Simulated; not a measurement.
According to r²SCAN (plane waves, PAW), WS2 in the hexagonal phase (P6_3/mmc; W on 2c, S on 4f) relaxes to a = 3.182 Å, c = 13.070 Å. W has 6 nearest neighbours from 2.41 Å (trigonal prismatic); S has 3 nearest neighbours from 2.41 Å (trigonal pyramidal). Against the elements it lies at -0.91 eV/atom, with no fitted shifts.

It is gapped at this level: 1.37 eV (indirect). The valence maximum lies at Γ and the conduction minimum on the K–Γ line, 48 % of the way from K (6 equivalent valleys).

Measured, for comparison: gap (eV) 1.35 [bulk 2H; room temperature; as given in Carlos M. O. Bastos, Rafael Besse, Juarez L. F. Da Silva et al., Physical Review Materials (2019), arXiv:1903.08112] against 1.37 (no spin–orbit coupling); a (Å) 3.153 [room temperature; 300 K; as given in arXiv:1605.07067] against 3.182; c (Å) 12.323 [room temperature; 300 K; as given in arXiv:1605.07067] against 13.070. The calculation is for a static lattice.

Symmetry was held in the r²SCAN relaxation. The run is not spin-polarised. A crystal of weakly bound layers computed without a dispersion correction: the cell and the soft elastic constants depend strongly on that. The references are the lowest solids computed at this level, not always the standard phases. Spin–orbit coupling is left out wherever it is not named.

Potentials: the earlier of the program's two PAW sets. The files were generated under PBE; for other functionals the program regenerates the frozen cores, and for LDA and PBEsol the local potential too.
